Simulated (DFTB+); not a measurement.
DFTB+ input (SCC-DFTB): The folder sk holds the Slater-Koster set scc that CP2K ships.

```
Geometry = xyzFormat {
2

O     -0.00000000    -0.00000000    -0.10852476
H      0.00000000     0.00000000     0.86819804
}
Hamiltonian = DFTB {
  SCC = Yes
  SCCTolerance = 1e-8
  MaxSCCIterations = 300
  Charge = -1
  SlaterKosterFiles = Type2FileNames {
    Prefix = "sk/"
    Separator = ""
    Suffix = ".spl"
    LowerCaseTypeName = Yes
  }
  MaxAngularMomentum {
    H = "s"
    O = "p"
  }
  Filling = Fermi { Temperature [K] = 0 }
}
ParserOptions { ParserVersion = 14 }
```

Output:

```
|===============================================================================
|
|  DFTB+ development version
|
|  Copyright (C) 2006 - 2025  DFTB+ developers group
|
|===============================================================================
|
|  When publishing results obtained with DFTB+, please cite the following
|  reference:
|
|    Recent Developments in DFTB+, a Software Package for Efficient Atomistic
|    Quantum Mechanical Simulations, J. Phys. Chem. A 129, 5373−5390 (2025).
|    [https://doi.org/10.1021/acs.jpca.5c01146]
|
|  You should also cite additional publications crediting the parametrization
|  data you use. Please consult the documentation of the SK-files for the
|  references.
|
|===============================================================================

Reading input file 'dftb_in.hsd'
Parser version: 14

--------------------------------------------------------------------------------
Reading SK-files:
./sk/oo.spl
./sk/oh.spl
./sk/hh.spl
Done.

Processed input in HSD format written to 'dftb_pin.hsd'

Starting initialization...
--------------------------------------------------------------------------------
WARNING!
-> Dipole printed for a charged system : origin dependent quantity
Mode:                        Static calculation
Self consistent charges:     Yes
SCC-tolerance:                 0.100000E-07
Max. scc iterations:                    300
Shell resolved Hubbard:      No
Spin polarisation:           No
Nr. of up electrons:             4.000000
Nr. of down electrons:           4.000000
Periodic boundaries:         No
Electronic solver:           Relatively robust
Mixer:                       Broyden mixer
Mixing parameter:                  0.200000
Nr. of chrg. vec. in memory:            300
Max. SCC-cycles:                        300
Electronic temperature:              0.100000E-07 H      0.272114E-06 eV
Initial charges:             Set automatically (system chrg:  -0.100E+01)
Included shells:             O:  s, p
                             H:  s
Extra options:
                             Mulliken analysis

--------------------------------------------------------------------------------

***  Geometry step: 0

 iSCC Total electronic   Diff electronic      SCC error
    1   -0.36192798E+01    0.00000000E+00    0.36994284E+00
    2   -0.36211543E+01   -0.36192798E+01    0.27038370E+00
    3   -0.36233289E+01   -0.18744879E-02    0.13579996E-02
    4   -0.36233290E+01   -0.21746422E-02    0.44636223E-05
>> Charges saved for restart in charges.bin
    5   -0.36233290E+01   -0.55517092E-07    0.59190541E-10

Total Energy:                       -3.5899025727 H          -97.6862 eV
Extrapolated to 0K:                 -3.5899025727 H          -97.6862 eV
Total Mermin free energy:           -3.5899025727 H          -97.6862 eV
Force related energy:               -3.5899025727 H          -97.6862 eV

 Fermi distribution function

Calculation with static geometry

********************************************************************************
 iSCC Total electronic   Diff electronic      SCC error
    5   -0.36233290E+01   -0.55517092E-07    0.59190541E-10
********************************************************************************

 Total charge:    -1.00000000

 Atomic gross charges (e)
 Atom           Charge
    1      -1.13105465
    2       0.13105465

Nr. of electrons (up):      8.00000000
Atom populations (up)
 Atom       Population
    1       7.13105465
    2       0.86894535

l-shell populations (up)
 Atom Sh.   l       Population
    1   1   0       1.82243127
    1   2   1       5.30862338
    2   1   0       0.86894535

Orbital populations (up)
 Atom Sh.   l   m       Population  Label
    1   1   0   0       1.82243127  s
    1   2   1  -1       2.00000000  p_y
    1   2   1   0       1.30862338  p_z
    1   2   1   1       2.00000000  p_x
    2   1   0   0       0.86894535  s

Fermi level:                         0.5647114204 H           15.3666 eV
Band energy:                         0.5292627246 H           14.4020 eV
TS:                                  0.0000000000 H            0.0000 eV
Band free energy (E-TS):             0.5292627246 H           14.4020 eV
Extrapolated E(0K):                  0.5292627246 H           14.4020 eV
Input / Output electrons (q):      8.0000000000      8.0000000000

Energy H0:                          -3.9241643126 H         -106.7819 eV
Energy SCC:                          0.3008353089 H            8.1861 eV
Total Electronic energy:            -3.6233290037 H          -98.5958 eV
Repulsive energy:                    0.0334264310 H            0.9096 eV
Total energy:                       -3.5899025727 H          -97.6862 eV
Extrapolated to 0:                  -3.5899025727 H          -97.6862 eV
Total Mermin free energy:           -3.5899025727 H          -97.6862 eV
Force related energy:               -3.5899025727 H          -97.6862 eV

Non-constrained calculation

SCC converged

Warning: dipole moment is not defined absolutely!
Dipole moment:    0.00000000    0.00000000    0.44697467 au
Dipole moment:    0.00000000    0.00000000    1.13609637 Debye
```

The dipole moment of an ion depends on the origin.
